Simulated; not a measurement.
With plane-wave PAW r²SCAN+D4, ZrS$_{2}$ in the CdI2 type structure (P-3m1) relaxes to a = 3.680 Å, c = 5.933 Å. Zr has 6 nearest neighbours from 2.57 Å (octahedral); S has 3 nearest neighbours from 2.57 Å (trigonal pyramidal). Its formation energy from the elements is -175 kJ/mol-atom, with no fitted shifts.

It is gapped at this level: 1.26 eV (indirect). The valence maximum lies on the K–Γ line, 83 % of the way from K and the conduction minimum at L (3 equivalent valleys). The screened hybrid HSE06 puts the gap at 1.75 eV. Gap from r²SCAN+D4 with spin–orbit coupling: 1.25 eV. Electrons at the band edge weigh 0.33, 1.0, 2.7 mₑ (principal values).

An equation-of-state fit gives a bulk modulus of 23.3 GPa. Bader charges are Zr +2.20, S -1.10 e.

Measured, for comparison: gap (eV) 1.70 [fundamental, indirect; temperature not stated; as given in Miłosz Rybak, Tomasz Woźniak, Magdalena Birowska et al., Nanomaterials (2022), arXiv:2210.12074] against 1.26 (1.25 with spin–orbit coupling); HSE06 1.75; a (Å) 3.662 [temperature not stated; as given in Torbjörn Björkman, The Journal of Chemical Physics (2014), arXiv:1406.2436] against 3.680; c (Å) 5.805 [temperature not stated; as given in Torbjörn Björkman, The Journal of Chemical Physics (2014), arXiv:1406.2436] against 5.933. The calculation is for a static lattice.

The cell was relaxed with r²SCAN+D4 under the symmetry of its start. No spin polarisation was allowed. The references are the lowest solids computed at this level, not always the standard phases. Spin–orbit coupling is left out wherever it is not named.

Potentials: the later of the program's two PAW sets.
